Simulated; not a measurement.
For bcc Ba, r²SCAN+SOC (PAW) gives:

```
Property             Result
------------------  -------
lattice constant a  5.070 Å
bulk modulus B0     8.4 GPa
```

What does PBE0 (plane waves, PAW) give for the same quantities?


- lattice constant a: 5.137 Å (rises by 1.3 %)
- bulk modulus: 8.4 GPa (hardly moves)

For comparison: lattice constant a 4.995 Å (measured, low-temperature or extrapolated to 0 K; zero-point anharmonic expansion removed, sources range from 4.995 to 5.004; as tabulated in Csonka et al. (2009), arXiv:0903.4037); bulk modulus 9.3 GPa (measured, corrected for temperature and zero-point phonon effects, sources range from 9.3 to 10.6; as tabulated in Levämäki et al. (2014), arXiv:1402.3671).

Changes are worked out from the printed values.

Unless a cell is named, each level is at its own relaxed cell (r²SCAN+SOC 65.17, PBE0 67.77 Å³/atom).

The program's density-functional and Hartree–Fock values are scalar-relativistic unless marked +SOC, with PAW data made under PBE.
